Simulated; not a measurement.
# FH2MgSi+ (SMILES [F][Mg][SiH2+]): functionals against CCSD(T) at one geometry

Aim: energy, forces and dipole at a structure displaced at random from a GFN2-xTB minimum, from CCSD(T) and from density functionals.

Method: single points in def2-TZVPP; program: unnamed code, Gaussian basis.

Cores are frozen in the correlated methods. The outer core shell of Li, Na, Mg and K is correlated.

### 1 Where the work starts

SMILES `[F][Mg][SiH2+]`, 5 atoms, charge 1, spin multiplicity 1.

Atoms are counted from 1 here; the program's logs count them from 0.

Bond lengths: F1–Mg2 1.728 Å, Mg2–Si3 2.494 Å, Si3–H4 1.448 Å, Si3–H5 1.434 Å. Angles: F1–Mg2–Si3 169.5°, Mg2–Si3–H4 130.5°, Mg2–Si3–H5 122.1°, H4–Si3–H5 107.0°.

As a file:

```csv
atom,x (Å),y (Å),z (Å)
F1,-0.1167,-2.2709,2.3067
Mg2,0.1273,-1.0776,1.0804
Si3,0.0222,0.6660,-0.6991
H4,-0.8223,0.7647,-1.8710
H5,0.9858,1.7241,-0.7868
```

### 2 CCSD(T)/def2-TZVPP

Contents of run/in.yaml:

```yaml
crystal:
  periodic: [false, false, false]
  atoms:
    - {symbol: F, position_ang: [-0.116700, -2.270900, 2.306700]}
    - {symbol: Mg, position_ang: [0.127300, -1.077600, 1.080400]}
    - {symbol: Si, position_ang: [0.022200, 0.666000, -0.699100]}
    - {symbol: H, position_ang: [-0.822300, 0.764700, -1.871000]}
    - {symbol: H, position_ang: [0.985800, 1.724100, -0.786800]}
basis:
  gaussian: {orbitals: def2-TZVPP}
total_charge: 1
correlation: {method: ccsd_t}
output: {forces: true}
```

The command line of these runs was not kept.

Log:

```text
Functional definition: HF
  name "HF"
  cite "Fock, Z. Phys. 61, 126 (1930) doi:10.1007/BF01340294"
  parent pbe
  exchange = exact_x
  correlation = 0
880 factors; integrals over basis functions are off by at most 1.2e-3 eV
mean field evaluation 1: about -16018.2832 eV, gradient 6.9e1 eV
mean field evaluation 2: about -16018.3495 eV, gradient 6.9e1 eV
mean field evaluation 4: about -16026.4835 eV, gradient 3.6e0 eV
mean field evaluation 8: about -16026.5859 eV, gradient 2.0e-1 eV
mean field evaluation 16: about -16018.2835 eV, gradient 6.9e1 eV
mean field -16026.58607228 eV, -588.9661749461 hartree, gradient 2.2e-6 eV, S^2 0.000000; 0 other end points of the search recorded, 0 dependent functions left out
7 core orbitals not correlated: weight in the atoms' cores, before any rotation towards them, 1.000 or more for the frozen orbitals, at most 0.000 for the correlated occupied ones
reference -16026.58607228 eV, -588.9661749461 hartree; 11, 11 occupied and 115, 115 virtual orbitals, 880 factors
second order -14.74783597 eV of doubles, -0.00000000 eV of singles
cycle   1  -15.09190150 eV  change   -3.4e-1 eV  update   9.0e-2
cycle   2  -15.40830544 eV  change   -3.2e-1 eV  update   3.2e-2
cycle   3  -15.52075793 eV  change   -1.1e-1 eV  update   1.9e-2
cycle   4  -15.51104861 eV  change    9.7e-3 eV  update   4.9e-3
cycle   5  -15.50739447 eV  change    3.7e-3 eV  update   2.6e-3
cycle   6  -15.50859952 eV  change   -1.2e-3 eV  update   8.5e-4
cycle   7  -15.50883750 eV  change   -2.4e-4 eV  update   4.1e-4
cycle   8  -15.50870410 eV  change    1.3e-4 eV  update   1.8e-4
cycle   9  -15.50865516 eV  change    4.9e-5 eV  update   6.8e-5
cycle  10  -15.50872402 eV  change   -6.9e-5 eV  update   3.3e-5
cycle  11  -15.50870169 eV  change    2.2e-5 eV  update   1.4e-5
cycle  12  -15.50869058 eV  change    1.1e-5 eV  update   7.1e-6
cycle  13  -15.50869317 eV  change   -2.6e-6 eV  update   3.9e-6
perturbative correction -0.33081976 eV, -0.0121574019 hartree
the calculation of the forces begins
Total energy: -16042.42558521 eV, -589.5482663099 hartree
Atom 0 at    -0.116700    -2.270900     2.306700 Å, force     0.068652     0.127957    -0.129263 eV/Å
Atom 1 at     0.127300    -1.077600     1.080400 Å, force    -0.140023    -0.976944     1.004505 eV/Å
Atom 2 at     0.022200     0.666000    -0.699100 Å, force    -0.043707     0.071503    -0.445297 eV/Å
Atom 3 at    -0.822300     0.764700    -1.871000 Å, force    -0.443922     0.021319    -0.397741 eV/Å
Atom 4 at     0.985800     1.724100    -0.786800 Å, force     0.559000     0.756165    -0.032204 eV/Å
Dipole moment:     0.211366     1.125261    -1.143796 e Å
```

It took 34 s on 4 threads, shared host; peak memory 1.3 GiB.

### 3 PBE0-D4/def2-TZVPP

Edit run/in.yaml of step 2 so:

```diff
@@ -11,3 +11,3 @@
 total_charge: 1
-correlation: {method: ccsd_t}
-output: {forces: true}
+hamiltonian: {xc: pbe0, dispersion: d4}
+output: {forces: true, orbitals: {seedname: orbitals}}
```

Log:

```text
Functional definition: PBE0
  name "PBE0"
  cite "Adamo & Barone, J. Chem. Phys. 110, 6158 (1999) doi:10.1063/1.478522"
  cite "Perdew, Burke & Ernzerhof, Phys. Rev. Lett. 77, 3865 (1996) doi:10.1103/PhysRevLett.77.3865"
[... 1 set-up line as earlier in the session ...]
  parameter a = 0.25
  parameter kappa = 0.804
  parameter beta = 0.06672455060314922
  exchange = (1 - a)*pbe_x(kappa = kappa, mu = beta*pi^2/3) + a*exact_x
  correlation = pbe_c(beta = beta)
853 factors; their error is unknown
mean field evaluation 1: about -16045.0312 eV, gradient 9.0e1 eV
mean field evaluation 2: about -15740.1211 eV, gradient 2.2e2 eV
mean field evaluation 4: about -16055.9187 eV, gradient 2.0e1 eV
mean field evaluation 8: about -16056.6640 eV, gradient 1.9e-1 eV
mean field evaluation 16: about -16056.7122 eV, gradient 6.8e-5 eV
mean field -16056.71224269 eV, -590.0732912884 hartree, gradient 6.8e-5 eV, S^2 0.000000; 0 other end points of the search recorded, 0 dependent functions left out
the calculation of the forces begins
reference -16056.71228000 eV, -590.0732926594 hartree; 18, 18 occupied and 115, 115 virtual orbitals, 853 factors
Total energy: -16056.76044962 eV, -590.0750628603 hartree
Atom 0 at    -0.116700    -2.270900     2.306700 Å, force     0.068759     0.135736    -0.136734 eV/Å
Atom 1 at     0.127300    -1.077600     1.080400 Å, force    -0.139260    -0.972652     0.998217 eV/Å
Atom 2 at     0.022200     0.666000    -0.699100 Å, force    -0.055944    -0.037881    -0.321420 eV/Å
Atom 3 at    -0.822300     0.764700    -1.871000 Å, force    -0.514970     0.029393    -0.499200 eV/Å
Atom 4 at     0.985800     1.724100    -0.786800 Å, force     0.641416     0.845404    -0.040863 eV/Å
Dipole moment:     0.205996     1.146630    -1.165548 e Å
```

It took 0.8 s on 4 threads, shared host; peak memory 0.21 GiB.

### 4 wB97M-V/def2-TZVPP

Edit run/in.yaml of step 3 so:

```diff
@@ -11,3 +11,3 @@
 total_charge: 1
-hamiltonian: {xc: pbe0, dispersion: d4}
-output: {forces: true, orbitals: {seedname: orbitals}}
+hamiltonian: {xc: {name: wB97M-V}}
+output: {forces: true}
```

The log in run was not kept; the run's report gives a total energy of -16064.031640 eV.

It took 2.7 s on 4 threads, shared host; peak memory 0.29 GiB.

### 5 r2SCAN-D4/def2-TZVPP

Edit run/in.yaml of step 4 so:

```diff
@@ -11,3 +11,3 @@
 total_charge: 1
-hamiltonian: {xc: {name: wB97M-V}}
+hamiltonian: {xc: r2scan, dispersion: d4}
 output: {forces: true}
```

Log:

```text
Functional definition: r2SCAN
  name "r2SCAN"
  cite "Furness, Kaplan, Ning, Perdew & Sun, J. Phys. Chem. Lett. 11, 8208 (2020) doi:10.1021/acs.jpclett.0c02405"
  cite "Furness, Kaplan, Ning, Perdew & Sun, J. Phys. Chem. Lett. 11, 9248 (2020) doi:10.1021/acs.jpclett.0c03077"
  parent r2scan
  parameter k0 = 0.174
  parameter k1 = 0.065
  parameter a1 = 4.9479
  exchange = r2scan_x(k0 = k0, k1 = k1, a1 = a1)
  correlation = r2scan_c
850 factors; their error is unknown
mean field evaluation 1: about -16049.9536 eV, gradient 9.5e1 eV
mean field evaluation 2: about -15722.1708 eV, gradient 2.1e2 eV
mean field evaluation 4: about -16059.7689 eV, gradient 4.2e1 eV
mean field evaluation 8: about -16062.9227 eV, gradient 1.5e-1 eV
mean field evaluation 16: about -16062.9006 eV, gradient 1.6e-4 eV
mean field -16062.90061447 eV, -590.3007097567 hartree, gradient 1.2e-5 eV, S^2 0.000000; 0 other end points of the search recorded, 0 dependent functions left out
the calculation of the forces begins
reference -16062.90063047 eV, -590.3007103448 hartree; 18, 18 occupied and 115, 115 virtual orbitals, 850 factors
Total energy: -16062.91336936 eV, -590.3011784901 hartree
Atom 0 at    -0.116700    -2.270900     2.306700 Å, force     0.053972     0.088458    -0.087880 eV/Å
Atom 1 at     0.127300    -1.077600     1.080400 Å, force    -0.116927    -0.963352     0.989272 eV/Å
Atom 2 at     0.022200     0.666000    -0.699100 Å, force    -0.064641     0.001288    -0.362171 eV/Å
Atom 3 at    -0.822300     0.764700    -1.871000 Å, force    -0.481730     0.047413    -0.480435 eV/Å
Atom 4 at     0.985800     1.724100    -0.786800 Å, force     0.609326     0.826192    -0.058786 eV/Å
Dipole moment:     0.206057     1.127198    -1.145048 e Å
```

It took 1.4 s on 4 threads, shared host; peak memory 0.16 GiB.

### 6 PBE-D4/def2-TZVPP

Edit run/in.yaml of step 5 so:

```diff
@@ -11,3 +11,3 @@
 total_charge: 1
-hamiltonian: {xc: r2scan, dispersion: d4}
+hamiltonian: {xc: pbe, dispersion: d4}
 output: {forces: true}
```

Log:

```text
Functional definition: PBE
  name "PBE"
[... 4 set-up lines as earlier in the session ...]
  exchange = pbe_x(kappa = kappa, mu = beta*pi^2/3)
[... 1 set-up line as earlier in the session ...]
850 factors; their error is unknown
mean field evaluation 1: about -16040.5810 eV, gradient 1.0e2 eV
mean field evaluation 2: about -15711.4436 eV, gradient 2.1e2 eV
mean field evaluation 4: about -16050.2190 eV, gradient 5.5e1 eV
mean field evaluation 8: about -16055.4583 eV, gradient 4.5e-1 eV
mean field evaluation 16: about -16055.4342 eV, gradient 1.2e-3 eV
mean field -16055.43420862 eV, -590.0263244025 hartree, gradient 7.3e-5 eV, S^2 0.000000; 2 other end points of the search recorded, 0 dependent functions left out
the calculation of the forces begins
reference -16055.43425740 eV, -590.0263261954 hartree; 18, 18 occupied and 115, 115 virtual orbitals, 850 factors
Total energy: -16055.49082800 eV, -590.0284051263 hartree
Atom 0 at    -0.116700    -2.270900     2.306700 Å, force     0.002783    -0.173636     0.181365 eV/Å
Atom 1 at     0.127300    -1.077600     1.080400 Å, force    -0.065087    -0.675141     0.691701 eV/Å
Atom 2 at     0.022200     0.666000    -0.699100 Å, force    -0.086803    -0.179967    -0.152035 eV/Å
Atom 3 at    -0.822300     0.764700    -1.871000 Å, force    -0.609851     0.053251    -0.657013 eV/Å
Atom 4 at     0.985800     1.724100    -0.786800 Å, force     0.758958     0.975493    -0.064018 eV/Å
Dipole moment:     0.196466     1.110294    -1.129219 e Å
```

Run time: 0.85 s. Hardware: 4 threads, shared host; peak memory 0.14 GiB.

### 7 BLYP-D4/def2-TZVPP

Edit run/in.yaml of step 6 so:

```diff
@@ -11,3 +11,3 @@
 total_charge: 1
-hamiltonian: {xc: pbe, dispersion: d4}
+hamiltonian: {xc: {name: BLYP}, dispersion: d4}
 output: {forces: true}
```

Log:

```text
Functional definition: BLYP
  name "BLYP"
  cite "Becke, Phys. Rev. A 38, 3098 (1988) doi:10.1103/PhysRevA.38.3098"
  cite "Lee, Yang & Parr, Phys. Rev. B 37, 785 (1988) doi:10.1103/PhysRevB.37.785"
  parameter beta = 0.0042
  parameter a = 0.04918
  parameter b = 0.132
  parameter c = 0.2533
  parameter d = 0.349
  exchange = b88_x(beta = beta)
  correlation = lyp_c(a = a, b = b, c = c, d = d)
850 factors; their error is unknown
mean field evaluation 1: about -16050.0767 eV, gradient 1.0e2 eV
mean field evaluation 2: about -15722.0499 eV, gradient 2.1e2 eV
mean field evaluation 4: about -16060.1774 eV, gradient 5.7e1 eV
mean field evaluation 8: about -16065.7267 eV, gradient 5.2e-1 eV
mean field evaluation 16: about -16065.7025 eV, gradient 1.2e-3 eV
mean field -16065.70246677 eV, -590.4036759295 hartree, gradient 7.2e-5 eV, S^2 0.000000; 2 other end points of the search recorded, 0 dependent functions left out
the calculation of the forces begins
reference -16065.70281498 eV, -590.4036887261 hartree; 18, 18 occupied and 115, 115 virtual orbitals, 850 factors
Total energy: -16065.82347068 eV, -590.4081227412 hartree
Atom 0 at    -0.116700    -2.270900     2.306700 Å, force    -0.008838    -0.234531     0.243751 eV/Å
Atom 1 at     0.127300    -1.077600     1.080400 Å, force    -0.054315    -0.628361     0.643184 eV/Å
Atom 2 at     0.022200     0.666000    -0.699100 Å, force    -0.068361    -0.056565    -0.278967 eV/Å
Atom 3 at    -0.822300     0.764700    -1.871000 Å, force    -0.543829     0.039246    -0.556919 eV/Å
Atom 4 at     0.985800     1.724100    -0.786800 Å, force     0.675343     0.880211    -0.051049 eV/Å
Dipole moment:     0.194266     1.100723    -1.119348 e Å
```

Wall time 0.95 s (4 threads, shared host); peak memory 0.14 GiB.

### 8 B97M-V/def2-TZVPP

Edit run/in.yaml of step 7 so:

```diff
@@ -11,3 +11,3 @@
 total_charge: 1
-hamiltonian: {xc: {name: BLYP}, dispersion: d4}
+hamiltonian: {xc: {name: B97M-V}}
 output: {forces: true}
```

The log in run was not kept; the run's report gives a total energy of -16061.288171 eV.

It took 2.6 s on 4 threads, shared host; peak memory 0.2 GiB.

### 9 The levels compared

```csv
method,RMS force component (eV/Å),RMS error against CCSD(T) (eV/Å),angle to CCSD(T) forces (°)
CCSD(T),0.481,reference,reference
PBE0-D4,0.500,0.062,6.9
wB97M-V,0.427,0.059,3.0
r2SCAN-D4,0.490,0.047,5.5
PBE-D4,0.476,0.219,26.5
BLYP-D4,0.436,0.207,25.6
B97M-V,0.499,0.054,6.0
```

Energy less the free neutral atoms in their ground states at the same level (atoms from separate runs):

Differences are taken before rounding.

```csv
method,rung,energy less atoms (kJ/mol),from CCSD(T) (kJ/mol)
PBE-D4,GGA,-509.8,-18.4
BLYP-D4,GGA,-516.2,-24.7
r2SCAN-D4,meta-GGA,-523.0,-31.5
B97M-V,meta-GGA,-517.4,-26.0
PBE0-D4,hybrid,-489.8,+1.7
wB97M-V,range-separated hybrid,-516.6,-25.1
Hartree-Fock,wavefunction,-255.4,+236.1
MP2,wavefunction,-523.5,-32.0
CCSD,wavefunction,-480.5,+11.0
CCSD(T),wavefunction,-491.5,0
```

What each level took, beside its miss in the forces (shared host):

```csv
method,time,RMS force error (eV/Å)
CCSD(T),34 s,0
PBE0-D4,0.8 s,0.062
wB97M-V,2.7 s,0.059
r2SCAN-D4,1.4 s,0.047
PBE-D4,0.85 s,0.219
BLYP-D4,0.95 s,0.207
B97M-V,2.6 s,0.054
```

### 10 Results

```
                                  quantity                                                                                          value
energy less free atoms, CCSD(T)/def2-TZVPP                                                                                  -491.5 kJ/mol
                       RMS force component                                                           0.427 to 0.500 eV/Å over the methods
                           RMS force error  PBE0-D4 0.062, wB97M-V 0.059, r2SCAN-D4 0.047, PBE-D4 0.219, BLYP-D4 0.207, B97M-V 0.054 eV/Å
                    HOMO and LUMO, PBE0-D4                                                                            -14.01 and -9.93 eV
                             T1 diagnostic                                                                                          0.012
```

In words: Against CCSD(T) the functionals' energies less atoms differ by -31.5 to +1.7 kJ/mol, PBE-D4 by -18.4 kJ/mol. CCSD(T) in triple zeta still lacks some correlation energy of the bonds, so part of these gaps is its own basis error and they don't rank the functionals. For forces r2SCAN-D4 does best and PBE-D4 worst. Frozen-core CCSD(T) forces in triple zeta carry basis errors of their own, and this is one geometry, so small gaps rank nothing.
